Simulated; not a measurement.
With the unnamed program at the r²SCAN+D4 level (PAW), MoSe$_{2}$ in the hexagonal phase (P6_3/mmc; Mo on 2c, Se on 4f) relaxes to a = 3.307 Å, c = 13.165 Å. Mo has 6 nearest neighbours from 2.53 Å (trigonal prismatic); Se has 3 nearest neighbours from 2.53 Å (trigonal pyramidal). Its formation energy from the elements is -0.76 eV/atom, with no fitted shifts.

It is gapped at this level: 1.03 eV (indirect). The valence maximum lies at Γ and the conduction minimum on the K–Γ line, 45 % of the way from K (6 equivalent valleys). HSE06 on the same cell gives 1.42 eV. Gap from r²SCAN+D4 with spin–orbit coupling: 1.02 eV. The electron mass is 0.51, 0.55, 0.80 mₑ (principal values). The hole mass is 0.86, 0.86, 1.1 mₑ (principal values).

The bulk modulus is 32.5 GPa. The relaxed-ion elastic constants in GPa are C11 = 182, C12 = 45.1, C13 = 9.7, C33 = 42.2, C44 = 13.8. The elastic constants imply a Debye temperature near 264 K. Perturbation theory gives ε∞ = 15.9 (xx = yy), 6.54 (zz). Letting the ions move raises it to ε0 = 16.3 (xx = yy), 6.60 (zz). Born charges are Mo -1.33, Se +0.67 e. Without the LO–TO term the highest mode at Γ lies at 355 cm⁻¹. Bader charges are Mo +1.06, Se -0.53 e.

Measured, for comparison: gap (eV) 1.09 [bulk 2H; room temperature; as given in Carlos M. O. Bastos, Rafael Besse, Juarez L. F. Da Silva et al., Physical Review Materials (2019), arXiv:1903.08112] against 1.03 (1.02 with spin–orbit coupling); HSE06 1.42; a (Å) 3.289 [room temperature; 300 K; as given in arXiv:1605.07067] against 3.307; c (Å) 12.927 [room temperature; 300 K; as given in arXiv:1605.07067] against 13.165. The calculation is for a static lattice.

Symmetry was held in the r²SCAN+D4 relaxation. The run is not spin-polarised. The references are the lowest solids computed at this level, not always the standard phases. Spin–orbit coupling is left out wherever it is not named.

Potentials: the earlier of the program's two PAW sets. The files were generated under PBE; for other functionals the program regenerates the frozen cores, and for LDA and PBEsol the local potential too.
